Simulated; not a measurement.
In the unnamed program at the PBE level (PAW), BeO in the wurtzite structure (P6_3mc) relaxes to a = 2.712 Å, c = 4.404 Å. Be has 4 nearest neighbours from 1.66 Å (tetrahedral); O has 4 nearest neighbours from 1.66 Å (tetrahedral). Against the elements it lies at -2.72 eV/atom, with no fitted shifts.

It is gapped at this level: 7.46 eV (direct). The valence maximum lies at Γ and the conduction minimum at Γ. The electron mass is 0.53, 0.60, 0.60 mₑ (principal values). The hole mass is 0.38, 3.4, 3.4 mₑ (principal values).

An equation-of-state fit gives a bulk modulus of 209 GPa.

Measured, for comparison: gap (eV) 11.29 [Γ/Γ; static lattice; as given in Anna Miglio, Véronique Brousseau-Couture, Emile Godbout et al., npj Computational Materials (2020), arXiv:2011.12765] against 7.46. The calculation is for a static lattice.

The PBE relaxation kept the symmetry of its start. The references are the lowest solids computed at this level, not always the standard phases (solids in place of the gases).

Potentials: the earlier of the program's two PAW sets.
